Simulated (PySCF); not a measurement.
**FCI/STO-3G run of C2H4 (SMILES C=C)**

Aim: the vertical ionisation energy of C2H4 at FCI/STO-3G, from 2 runs. 

The results are computed with PySCF 2.14.0.

4 further runs of the same task are left out: 4 set aside as unsound or not needed.

**Measured values to compare with.**

From NIST CCCBDB, for the gas: vertical ionisation energy 10.68 eV.

The runs below are set against these values where they give the same quantity.

**1. The molecule**

C2H4: 6 atoms, total charge 0, spin state singlet. SMILES: `C=C`. Geometry: relaxed at PBE0-D4/def2-TZVP.

Bond lengths: C1–C2 1.323 Å, C1–H3 1.085 Å, C1–H4 1.085 Å, C2–H5 1.085 Å, C2–H6 1.085 Å. Angles: C1–C2–H5 121.7°, C1–C2–H6 121.7°, C2–C1–H3 121.7°, C2–C1–H4 121.7°, H5–C2–H6 116.7°, H3–C1–H4 116.7°.

**2. The energy at FCI/STO-3G**

start.xyz

```xyz
6

C     -0.087440    -0.639940    -0.142820
C      0.087490     0.639940     0.142810
H      0.031980    -1.412740     0.608940
H     -0.357440    -0.969100    -1.140500
H     -0.032090     1.412740    -0.608910
H      0.357510     0.969090     1.140480
```

run.py

```python
# C=C
from pyscf import gto, mcscf
from pyscf import fci

molecule = gto.M(
    atom='start.xyz',
    verbose=4,
    max_memory=1860,
    basis='sto-3g',
)

mf = molecule.RHF()
mf.conv_tol = 1e-10
mf.kernel()
if not mf.converged:
    mf = mf.newton().run(mf.mo_coeff, mf.mo_occ)

cas = mcscf.CASCI(mf, mf.mo_coeff.shape[-1] - 2, (molecule.nelec[0] - 2, molecule.nelec[1] - 2))  # full CI above the frozen core
cas.fcisolver = fci.direct_spin0.FCI(molecule)  # even spin states alone
cas.kernel()
print('<S^2> = %.4f' % cas.fcisolver.spin_square(cas.ci, cas.ncas, cas.nelecas)[0])
energy = cas.e_tot
print(f'total energy: {energy:.8f} hartree')
```

The run is started by

```
$ OMP_NUM_THREADS=1 python run.py
```

What it wrote:

```text
PySCF version 2.14.0

[INPUT] num. atoms = 6
[INPUT] num. electrons = 16
[INPUT] charge = 0
[INPUT] spin (= nelec alpha-beta = 2S) = 0
[INPUT] symmetry False subgroup None
[INPUT] Mole.unit = angstrom
[INPUT] Symbol           X                Y                Z      unit          X                Y                Z       unit  Magmom
[INPUT]  1 C     -0.087440000000  -0.639940000000  -0.142820000000 AA   -0.165237652332  -1.209311336154  -0.269890685110 Bohr   0.0
[INPUT]  2 C      0.087490000000   0.639940000000   0.142810000000 AA    0.165332138638   1.209311336154   0.269871787849 Bohr   0.0
[INPUT]  3 H      0.031980000000  -1.412740000000   0.608940000000 AA    0.060433441464  -2.669691685218   1.150729826293 Bohr   0.0
[INPUT]  4 H     -0.357440000000  -0.969100000000  -1.140500000000 AA   -0.675463705965  -1.831333587316  -2.155232645066 Bohr   0.0
[INPUT]  5 H     -0.032090000000   1.412740000000  -0.608910000000 AA   -0.060641311337   2.669691685218  -1.150673134509 Bohr   0.0
[INPUT]  6 H      0.357510000000   0.969090000000   1.140480000000 AA    0.675595986793   1.831314690055   2.155194850544 Bohr   0.0

nuclear repulsion = 33.4864174548247
number of shells = 10
number of NR pGTOs = 42
number of NR cGTOs = 14
basis = sto-3g
ecp = {}

******** <class 'pyscf.scf.hf.RHF'> ********
method = RHF
initial guess = minao
damping factor = 0
level_shift factor = 0
DIIS = <class 'pyscf.scf.diis.CDIIS'>
diis_start_cycle = 1
diis_space = 8
diis_damp = 0
SCF conv_tol = 1e-10
SCF conv_tol_grad = None
SCF max_cycles = 50
direct_scf = True
direct_scf_tol = 1e-13
Set gradient conv threshold to 1e-05
Initial guess from minao.
init E= -77.2214967154474
  HOMO = -0.208018547764634  LUMO = 0.193309018241569  gap/eV = 10.92068
cycle= 1 E= -77.0634969519801  delta_E= 0.158  |g|= 0.155  |ddm|=  2.8
  HOMO = -0.322545737557595  LUMO = 0.328395864744146  gap/eV = 17.71302
cycle= 2 E= -77.0728548345549  delta_E= -0.00936  |g|= 0.0365  |ddm|= 0.267
  HOMO = -0.332134292397272  LUMO = 0.31960025680864  gap/eV = 17.73460
cycle= 3 E= -77.0734348906753  delta_E= -0.00058  |g|= 0.00206  |ddm|= 0.0771
  HOMO = -0.328982069412685  LUMO = 0.322763103283575  gap/eV = 17.73489
cycle= 4 E= -77.0734365553467  delta_E= -1.66e-06  |g|= 0.000226  |ddm|= 0.00385
  HOMO = -0.329005060999852  LUMO = 0.322724375029356  gap/eV = 17.73446
cycle= 5 E= -77.0734365787554  delta_E= -2.34e-08  |g|= 1.22e-05  |ddm|= 0.000427
  HOMO = -0.329004931323746  LUMO = 0.322725231969969  gap/eV = 17.73448
cycle= 6 E= -77.0734365788279  delta_E= -7.24e-11  |g|= 1.7e-06  |ddm|= 2.45e-05
  HOMO = -0.32900491886606  LUMO = 0.322725306793332  gap/eV = 17.73448
Extra cycle  E= -77.073436578829  delta_E= -1.15e-12  |g|= 4.39e-07  |ddm|= 2.64e-06
converged SCF energy = -77.073436578829

******** <class 'pyscf.mcscf.casci.CASCI'> ********
CAS (6e+6e, 12o), ncore = 2, nvir = 0
natorb = False
canonicalization = True
sorting_mo_energy = False
******** <class 'pyscf.fci.direct_spin0.FCISolver'> ********
max. cycles = 100
conv_tol = 1e-10
davidson only = False
linear dependence = 1e-14
level shift = 0.001
max iter space = 12
nroots = 1
pspace_size = 400
spin = None
Density matrix diagonal elements [1.98445386 1.97929852 1.97853689 1.97549838 1.9741337  1.88789282
 0.11254393 0.02375906 0.02342583 0.02414705 0.017586   0.01872395]
CASCI converged
CASCI E = -77.2335284222040  E(CI) = -32.8336919650878  S^2 = 0.0000000
<S^2> = 0.0000
total energy: -77.23352842 hartree
```

It took 9.9 s on 1 thread of Arm Neoverse V1, shared host; peak memory 0.3 GiB.

**3. The doublet cation, same level**

calc.py

```python
from pyscf import gto, mcscf

system = gto.M(
    atom='''
C       -0.087440      -0.639940      -0.142820
C        0.087490       0.639940       0.142810
H        0.031980      -1.412740       0.608940
H       -0.357440      -0.969100      -1.140500
H       -0.032090       1.412740      -0.608910
H        0.357510       0.969090       1.140480
''',
    spin=1,
    max_memory=1860,
    charge=1,
    verbose=4,
    basis='sto-3g',
)

myscf = system.ROHF()
myscf.conv_tol = 1e-10
myscf.kernel()
if not myscf.converged:
    myscf = myscf.newton().run(myscf.mo_coeff, myscf.mo_occ)

cas = mcscf.CASCI(myscf, myscf.mo_coeff.shape[-1] - 2, (system.nelec[0] - 2, system.nelec[1] - 2))  # full CI above the frozen core
cas.fix_spin_(ss=0.75)
cas.kernel()
etot = cas.e_tot
print(f'total energy: {etot:.8f} hartree')
```

The run is started by

```
$ OMP_NUM_THREADS=1 python calc.py
```

What it wrote:

```text
PySCF version 2.14.0

[INPUT] num. atoms = 6
[INPUT] num. electrons = 15
[INPUT] charge = 1
[INPUT] spin (= nelec alpha-beta = 2S) = 1
[INPUT] symmetry False subgroup None
[INPUT] Mole.unit = angstrom
[INPUT] Symbol           X                Y                Z      unit          X                Y                Z       unit  Magmom
[INPUT]  1 C     -0.087440000000  -0.639940000000  -0.142820000000 AA   -0.165237652332  -1.209311336154  -0.269890685110 Bohr   0.0
[INPUT]  2 C      0.087490000000   0.639940000000   0.142810000000 AA    0.165332138638   1.209311336154   0.269871787849 Bohr   0.0
[INPUT]  3 H      0.031980000000  -1.412740000000   0.608940000000 AA    0.060433441464  -2.669691685218   1.150729826293 Bohr   0.0
[INPUT]  4 H     -0.357440000000  -0.969100000000  -1.140500000000 AA   -0.675463705965  -1.831333587316  -2.155232645066 Bohr   0.0
[INPUT]  5 H     -0.032090000000   1.412740000000  -0.608910000000 AA   -0.060641311337   2.669691685218  -1.150673134509 Bohr   0.0
[INPUT]  6 H      0.357510000000   0.969090000000   1.140480000000 AA    0.675595986793   1.831314690055   2.155194850544 Bohr   0.0

nuclear repulsion = 33.4864174548247
number of shells = 10
number of NR pGTOs = 42
number of NR cGTOs = 14
basis = sto-3g
ecp = {}

******** <class 'pyscf.scf.rohf.ROHF'> ********
method = ROHF
initial guess = minao
damping factor = 0
level_shift factor = 0
DIIS = <class 'pyscf.scf.diis.CDIIS'>
diis_start_cycle = 1
diis_space = 8
diis_damp = 0
SCF conv_tol = 1e-10
SCF conv_tol_grad = None
SCF max_cycles = 50
direct_scf = True
direct_scf_tol = 1e-13
num. doubly occ = 7  num. singly occ = 1
Set gradient conv threshold to 1e-05
init E= -77.2214967154474
  HOMO = -0.208018547764635  LUMO = 0.193309018241569  gap/eV = 10.92068
cycle= 1 E= -76.7409512142235  delta_E= 0.481  |g|= 0.32  |ddm|= 1.96
  HOMO = -0.577238677716364  LUMO = -0.0965866685962337  gap/eV = 13.07921
cycle= 2 E= -76.7802636989353  delta_E= -0.0393  |g|= 0.0467  |ddm|= 0.362
  HOMO = -0.507651366919514  LUMO = -0.0255553501832871  gap/eV = 13.11850
cycle= 3 E= -76.7810571304661  delta_E= -0.000793  |g|= 0.0106  |ddm|= 0.0564
  HOMO = -0.510291145402087  LUMO = -0.0279730320134014  gap/eV = 13.12454
cycle= 4 E= -76.7811058570439  delta_E= -4.87e-05  |g|= 0.000254  |ddm|= 0.0167
  HOMO = -0.510343883132771  LUMO = -0.0280227552860954  gap/eV = 13.12463
cycle= 5 E= -76.7811058845261  delta_E= -2.75e-08  |g|= 3.57e-05  |ddm|= 0.000315
  HOMO = -0.51033828624056  LUMO = -0.0280170707334388  gap/eV = 13.12463
cycle= 6 E= -76.7811058851617  delta_E= -6.36e-10  |g|= 1.28e-06  |ddm|= 5.09e-05
  HOMO = -0.510338385926474  LUMO = -0.0280171331127126  gap/eV = 13.12463
cycle= 7 E= -76.7811058851625  delta_E= -7.67e-13  |g|= 1.42e-07  |ddm|= 1.78e-06
  HOMO = -0.510338365455971  LUMO = -0.0280171142280959  gap/eV = 13.12463
Extra cycle  E= -76.7811058851626  delta_E= -1.14e-13  |g|= 5.13e-08  |ddm|= 2.04e-07
converged SCF energy = -76.7811058851626

******** <class 'pyscf.mcscf.casci.CASCI'> ********
CAS (6e+5e, 12o), ncore = 2, nvir = 0
natorb = False
canonicalization = True
sorting_mo_energy = False
******** <class 'pyscf.fci.addons.SpinPenaltyFCISolver'> ********
max. cycles = 200
conv_tol = 1e-08
davidson only = True
linear dependence = 1e-12
level shift = 0.001
max iter space = 12
nroots = 1
pspace_size = 400
spin = None
Density matrix diagonal elements [1.98364184 1.97669211 1.97931675 1.97573921 1.97451541 0.98944667
 0.02066125 0.02244516 0.02056908 0.02096306 0.01808314 0.01792633]
CASCI converged
CASCI E = -76.8953336054075  E(CI) = -32.4948604695632  S^2 = 0.7500000
total energy: -76.89533361 hartree
```

It took 11 s on 1 thread of Arm Neoverse V1, shared host; peak memory 0.24 GiB.

**4. Results**

At FCI/STO-3G, 2 core orbitals frozen:

| quantity | value |
| --- | --- |
| singlet C2H4: total energy | -77.23353 Eh |
| singlet C2H4: dipole moment (Hartree–Fock density) | 0.00 D |
| singlet C2H4: HOMO energy (Hartree–Fock orbitals) | -8.95 eV |
| singlet C2H4: LUMO energy (Hartree–Fock orbitals) | 8.78 eV |
| singlet C2H4: HOMO–LUMO gap (Hartree–Fock orbitals) | 17.73 eV |
| singlet C2H4: correlation energy (2 core orbitals frozen) | -160.1 mEh |
| doublet cation: total energy | -76.89533 Eh |
| doublet cation: correlation energy (2 core orbitals frozen) | -114.2 mEh |
| vertical ionisation energy (to the doublet cation) | 9.203 eV |

**Reading.** The vertical ionisation energy comes to 9.20 eV (888 kJ/mol). The measured vertical value is 10.68 eV (NIST CCCBDB): this level is 1.48 eV (14 %) too low. In a minimal basis such a difference can be off by several eV, whatever the method.
